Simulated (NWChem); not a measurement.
# C4H4O (furan) at M06-2X/6-31G(d,p) (spherical functions)

Aim: the vertical ionisation energy of C4H4O (furan) at M06-2X/6-31G** (spherical functions), from 2 runs. 

The calculation is run with NWChem 7.3.0.

**What was measured.**

From NIST CCCBDB, for the gas: dipole moment 0.66 D.

The results are compared with them further down.

## 1. Starting point

C4H4O: 9 atoms, total charge 0, spin state singlet. As SMILES, `c1ccoc1`. Geometry: relaxed at PBE0-D4/def2-TZVP.

Bond lengths: C1–C2 1.427 Å, C2–C3 1.353 Å, C3–O4 1.351 Å, C1–C5 1.353 Å, O4–C5 1.351 Å, C1–H6 1.078 Å, C2–H7 1.078 Å, C3–H8 1.077 Å, C5–H9 1.077 Å. Some angles: C1–C2–C3 106.0°, C2–C1–C5 106.0°, C2–C3–O4 110.5°, C3–O4–C5 107.0°, C1–C5–O4 110.5°, C1–C2–H7 127.6°, C3–C2–H7 126.5°, C2–C1–H6 127.6°, C5–C1–H6 126.5°, C2–C3–H8 133.4°.

## 2. The energy at M06-2X/6-31G(d,p) (spherical functions)

The input, work.nw:

```
start work
memory 2200 mb
charge 0

geometry units angstrom noautosym nocenter noautoz
  C     0.281100    0.977400   -0.084000
  C     0.817600   -0.248800   -0.579600
  C    -0.000500   -1.224800   -0.122600
  O    -1.001000   -0.697400    0.616400
  C    -0.817300    0.641100    0.630900
  H     0.663600    1.973100   -0.240900
  H     1.694300   -0.382300   -1.192800
  H    -0.006600   -2.296600   -0.230700
  H    -1.542600    1.212000    1.186300
end

basis spherical bse
  C library 6-31G**
  O library 6-31G**
  H library 6-31G**
end

dft
  xc m06-2x
  mult 1
  grid fine
  convergence energy 1e-08
  iterations 100
  mulliken
  noprint "final vectors analysis"
end

task dft energy
```

On the command line:

```console
$ nwchem work.nw > work.out
```

The program printed:

```text
[...]
          Wavefunction type:  closed shell.
          No. of atoms     :     9
          No. of electrons :    36
[...]
          Charge           :     0
          Spin multiplicity:     1
[...]
          AO basis - number of functions:    90
[...]
              XC Information
              --------------
                       M06-2X Method XC Functional
                     Hartree-Fock (Exact) Exchange  0.540
                        M06-2X Exchange Functional  1.000
                      M06-2X Correlation Potential  1.000
[...]
 d= 0,ls=0.0,diis     1   -229.8766109233 -3.92D+02  6.05D-03  3.50D-01     1.8
[...]
 d= 0,ls=0.0,diis    10   -229.9257408691 -6.80D-09  1.27D-06  5.82D-09    15.0
         Total DFT energy =     -229.925740869123
      One electron energy =     -631.062826554133
           Coulomb energy =      271.055690553979
    Exchange-Corr. energy =      -31.710260481660
 Nuclear repulsion energy =      161.791655612691
[...]
      Total Density - Mulliken Population Analysis
     ---------------------------------------------
    Atom       Charge   Shell Charges
 -----------   ------   -------------------------------------------------------
    1 C    6     6.17   2.00  0.67  2.07  0.49  0.90  0.03
    2 C    6     6.17   2.00  0.67  2.07  0.49  0.90  0.03
    3 C    6     5.90   2.00  0.68  2.01  0.44  0.72  0.06
    4 O    8     8.42   2.00  0.91  2.90  0.93  1.65  0.04
    5 C    6     5.90   2.00  0.68  2.01  0.44  0.72  0.06
    6 H    1     0.87   0.53  0.33  0.01
    7 H    1     0.87   0.53  0.33  0.01
    8 H    1     0.86   0.53  0.31  0.01
    9 H    1     0.86   0.53  0.31  0.01
[...]
```

Run time: 16 s. Hardware: 1 thread of Intel Xeon 6975P-C (Granite Rapids), shared host; peak memory 0.11 GiB.

## 3. The doublet cation, same level

The input, c4h4o.nw:

```
START c4h4o
memory total 2200 mb
charge 1
GEOMETRY noautosym nocenter noautoz
  C      0.281100     0.977400    -0.084000
  C      0.817600    -0.248800    -0.579600
  C     -0.000500    -1.224800    -0.122600
  O     -1.001000    -0.697400     0.616400
  C     -0.817300     0.641100     0.630900
  H      0.663600     1.973100    -0.240900
  H      1.694300    -0.382300    -1.192800
  H     -0.006600    -2.296600    -0.230700
  H     -1.542600     1.212000     1.186300
END
BASIS spherical bse
  * library 6-31G**
END
DFT
  xc m06-2x
  mult 2
  grid fine
  convergence energy 1e-08
  iterations 100
  mulliken
  print low
END
TASK dft energy
```

On the command line:

```console
$ nwchem c4h4o.nw > c4h4o.out
```

The program printed:

```text
[...]
 d= 0,ls=0.0,diis     1   -229.5024777636 -3.91D+02  4.93D-03  2.25D-01     2.5
[...]
 d= 0,ls=0.0,diis    11   -229.5992613079 -6.37D-09  2.53D-07  6.92D-10    25.3
[...]
         Total DFT energy =     -229.599261307939
      One electron energy =     -621.447431981729
           Coulomb energy =      261.449513356813
    Exchange-Corr. energy =      -31.392998295714
 Nuclear repulsion energy =      161.791655612691
[...]
      Total Density - Mulliken Population Analysis
     ---------------------------------------------
    Atom       Charge   Shell Charges
 -----------   ------   -------------------------------------------------------
    1 C    6     6.12   2.00  0.69  2.05  0.52  0.82  0.03
    2 C    6     6.12   2.00  0.69  2.05  0.52  0.82  0.03
    3 C    6     5.73   2.00  0.72  1.93  0.44  0.57  0.07
    4 O    8     8.38   2.00  0.92  2.89  0.94  1.59  0.04
    5 C    6     5.73   2.00  0.72  1.93  0.44  0.57  0.07
    6 H    1     0.74   0.51  0.21  0.01
    7 H    1     0.74   0.51  0.21  0.01
    8 H    1     0.72   0.51  0.19  0.01
    9 H    1     0.72   0.51  0.19  0.01
[...]
      <S2> =      0.7643 (Exact =     0.7500)
[...]
```

It took 26 s on 1 thread of Intel Xeon 6975P-C (Granite Rapids), shared host; peak memory 0.12 GiB.

## 4. Outcome

At M06-2X/6-31G** (spherical functions):

| quantity | value |
| --- | --- |
| singlet C4H4O: total energy | -229.92574 Eh |
| singlet C4H4O: dipole moment | 0.60 D |
| doublet cation: total energy | -229.59926 Eh |
| doublet cation: ⟨S²⟩ | 0.764 |
| vertical ionisation energy (to the doublet cation) | 8.884 eV |

What this shows: The vertical ionisation energy comes to 8.88 eV (857 kJ/mol). Mulliken charges (singlet C4H4O) run from -0.42 on O4 to +0.14 on H8. At M06-2X/6-31G**: Experiment gives 0.66 D for the dipole moment (NIST CCCBDB), so the computed value is 0.06 D (9 %) too low. Mulliken charges (doublet cation) run from -0.38 on O4 to +0.28 on H8; they depend strongly on the basis.
